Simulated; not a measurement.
With DFT-r²SCAN with PAW potentials, InSb in the zinc blende structure (F-43m) relaxes to a = 6.557 Å. In has 4 nearest neighbours from 2.84 Å (tetrahedral); Sb has 4 nearest neighbours from 2.84 Å (tetrahedral). Its formation energy from the elements is -24 kJ/mol-atom, with no fitted shifts.

Electronic character: no gap, with almost no states at the Fermi level (zero-gap or semimetallic).

Measured, for comparison: gap (eV) 0.26 [E0, Γ; static lattice; as given in arXiv:2302.06325] against 0.00 (no spin–orbit coupling); a (Å) 6.468 [static lattice; 0 K; as given in Daniel Mejia-Rodriguez, S. B. Trickey, Physical review. B. (2018), arXiv:1807.09216] against 6.557; ΔH_f (eV/atom) -0.16 [room temperature; 298 K; as given in Yubo Zhang, Daniil A. Kitchaev, Julia Yang et al., npj Computational Materials (2018), doi:10.1038/s41524-018-0065-z] against -0.25. The calculation is for a static lattice.

The cell was relaxed with r²SCAN under the symmetry of its start. The references are the lowest solids computed at this level, not always the standard phases. Scalar-relativistic: spin–orbit coupling is off unless named, which matters more the heavier the elements.

Potentials: the earlier of the program's two PAW sets. The files were generated under PBE; for other functionals the program regenerates the frozen cores, and for LDA and PBEsol the local potential too.
